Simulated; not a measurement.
# NaO+ (triplet): from Hartree-Fock to the top rungs, def2-QZVPP

How much of the correlation energy of NaO+ (triplet) does each wave-function method recover here?

Method: def2-QZVPP, core rule «outside noble gas», up to 6 orbitals frozen; program: unnamed code, Gaussian basis.

The runs, in order: UHF; ROHF; CCSD(T) on UHF.

2 further runs of the same task are left out: 2 set aside as unsound or not needed.

**1. What is computed**

The geometry is a PBE0/def2-TZVP stationary point (not a proven minimum) of the parent state, kept for this charge and spin.

2 atoms, charge 1, spin multiplicity 3.

Atoms are counted from 1 here; the program's logs count them from 0.

Bond lengths: O1–Na2 2.516 Å.

In the tables R marks a restricted open-shell determinant and U an unrestricted one; energies count from the table's Hartree-Fock row.

**2. UHF**

in.yaml reads:

```yaml
crystal:
  periodic: [false, false, false]
  atoms:
    - {symbol: O, position_ang: [0.000000, 0.000000, 0.000000]}
    - {symbol: Na, position_ang: [0.000000, 0.000000, 2.515800]}
basis:
  gaussian: {orbitals: "def2-QZVPP.json"}
total_charge: 1
magnetization: {spin_polarized: true, initial_magnetization: 2}
hamiltonian: {xc: hf}
output: {orbitals: {seedname: orbitals}}
```

Started as:

```
> dft run in.yaml --threads 1 --pin off --events-out ev --progress --plain --max-ram 2393MiB
```

Output:

```text
Functional definition: HF
  name "HF"
  cite "Fock, Z. Phys. 61, 126 (1930) doi:10.1007/BF01340294"
  parent pbe
  exchange = exact_x
  correlation = 0
628 factors; their error is unknown
mean field evaluation 1: about -6433.8488 eV, gradient 2.4e1 eV
mean field evaluation 2: about -6435.3604 eV, gradient 7.3e0 eV
mean field evaluation 4: about -6435.4915 eV, gradient 1.4e-1 eV
mean field evaluation 8: about -6435.6402 eV, gradient 3.4e-2 eV
mean field evaluation 16: about -6435.6402 eV, gradient 4.3e-6 eV
mean field evaluation 32: about -6435.3101 eV, gradient 8.1e0 eV
mean field evaluation 64: about -6435.4915 eV, gradient 1.4e-1 eV
mean field -6435.64017445 eV, -236.5054141776 hartree, gradient 4.0e-6 eV, S^2 2.009995; 3 other end points of the search recorded, 0 dependent functions left out
reference -6435.64017445 eV, -236.5054141776 hartree; 10, 8 occupied and 105, 107 virtual orbitals, 628 factors
Total energy: -6435.64017445 eV, -236.5054141776 hartree
```

Wall time 2 s (1 thread of Arm Neoverse V2, shared host).

From the report: ⟨S²⟩ of the determinant 2.010 (pure triplet: 2.00).

**3. ROHF**

Edit in.yaml of step 2 so:

```diff
@@ -8,3 +8,3 @@
 total_charge: 1
-magnetization: {spin_polarized: true, initial_magnetization: 2}
+magnetization: {spin_polarized: false, initial_magnetization: 2}
 hamiltonian: {xc: hf}
```

Launched as before.

Output:

```text
Functional definition: HF
  name "HF"
  cite "Fock, Z. Phys. 61, 126 (1930) doi:10.1007/BF01340294"
  parent pbe
  exchange = exact_x
  correlation = 0
628 factors; their error is unknown
mean field evaluation 1: about -6433.9647 eV, gradient 2.8e1 eV
mean field evaluation 2: about -6435.0291 eV, gradient 1.1e1 eV
mean field evaluation 4: about -6435.3064 eV, gradient 4.0e-1 eV
mean field evaluation 8: about -6435.4561 eV, gradient 6.0e-1 eV
mean field evaluation 16: about -6435.4562 eV, gradient 4.8e-5 eV
mean field evaluation 32: about -6435.4562 eV, gradient 3.9e-2 eV
mean field evaluation 64: about -6435.1575 eV, gradient 2.7e-1 eV
mean field evaluation 96: about -6435.4562 eV, gradient 5.8e-6 eV
mean field -6435.45617288 eV, -236.4986522444 hartree, gradient 5.8e-6 eV, S^2 2.000000; 4 other end points of the search recorded, 0 dependent functions left out
reference -6435.45617288 eV, -236.4986522444 hartree; 10, 8 occupied and 105, 107 virtual orbitals, 628 factors
Total energy: -6435.45617288 eV, -236.4986522444 hartree
```

It took 2.5 s on 1 thread of Arm Neoverse V2, shared host.

**4. CCSD(T) on UHF**

Edit in.yaml of step 3 so:

```diff
@@ -8,4 +8,3 @@
 total_charge: 1
-magnetization: {spin_polarized: false, initial_magnetization: 2}
-hamiltonian: {xc: hf}
-output: {orbitals: {seedname: orbitals}}
+magnetization: {spin_polarized: true, initial_magnetization: 2}
+correlation: {method: ccsd_t, electrons: outside_noble_gas}
```

Started as:

```
> dft run in.yaml --threads 4 --pin off --events-out ev --progress --plain --max-ram 9574MiB
```

Output:

```text
Functional definition: HF
  name "HF"
  cite "Fock, Z. Phys. 61, 126 (1930) doi:10.1007/BF01340294"
  parent pbe
  exchange = exact_x
  correlation = 0
721 factors; integrals over basis functions are off by at most 7.9e-4 eV
mean field evaluation 1: about -6433.9964 eV, gradient 2.4e1 eV
mean field evaluation 2: about -6433.9968 eV, gradient 2.4e1 eV
mean field evaluation 4: about -6435.6372 eV, gradient 8.0e-1 eV
mean field evaluation 8: about -6435.6404 eV, gradient 3.2e-4 eV
mean field evaluation 16: about -6429.5590 eV, gradient 2.1e1 eV
mean field evaluation 32: about -6435.6389 eV, gradient 5.6e-2 eV
mean field evaluation 64: about -6435.3312 eV, gradient 1.9e-6 eV
mean field evaluation 96: about -6435.3312 eV, gradient 4.2e-3 eV
mean field -6435.64044869 eV, -236.5054242557 hartree, gradient 1.2e-6 eV, S^2 2.009995; 7 other end points of the search recorded, 0 dependent functions left out
determinant -6435.64044869 eV, -236.5054242557 hartree, with singles and doubles -6440.37001963 eV, -236.6792327820 hartree
determinant -6435.33116250 eV, -236.4940581978 hartree, with singles and doubles -6440.06472612 eV, -236.6680134521 hartree
determinant -6435.64044869 eV, -236.5054242557 hartree, with singles and doubles -6440.31371749 eV, -236.6771637163 hartree
determinant -6435.33116250 eV, -236.4940581978 hartree, with singles and doubles -6440.00808789 eV, -236.6659320357 hartree
6 core orbitals not correlated: weight in the atoms' cores, before any rotation towards them, 0.999 or more for the frozen orbitals, at most 0.001 for the correlated occupied ones
reference -6435.64044869 eV, -236.5054242557 hartree; 4, 2 occupied and 105, 107 virtual orbitals, 721 factors
second order -4.26204806 eV of doubles, -0.00000000 eV of singles
cycle   1  -4.67326842 eV  change    3.8e-7 eV  update   4.0e-6
perturbative correction -0.10167167 eV, -0.0037363651 hartree
Total energy: -6440.41538878 eV, -236.6809000675 hartree
```

It took 8 s on 4 threads of Arm Neoverse V2, shared host; peak memory 0.84 GiB.

From the report: ⟨S²⟩ of the determinant 2.010 (pure triplet: 2.00); correlation -4.7749 eV; T1 0.007; largest double amplitude 0.02.

**5. All levels against the top one**

No level here is safe as a reference; UCCSD(T) serves as a yardstick only. Rows without a time come out of other runs: HF, MP2 and CCSD of CCSD(T), CCSDT of CCSDT(Q).

| method | energy from the lowest RHF (meV) | from UCCSD(T) (meV) | time |
| --- | --- | --- | --- |
| RHF | 0.0 | +4959.2 |  |
| UHF | -184.3 | +4774.9 |  |
| UMP2 | -4446.3 | +512.9 |  |
| UCCSD | -4857.5 | +101.7 |  |
| UCCSD(T) | -4959.2 | 0 | 8 s |

**6. What came out**

| quantity | value |
| --- | --- |
| UCCSD(T) below the RHF energy | -4.9592 eV |
| UMP2 from UCCSD(T) | +512.9 meV |
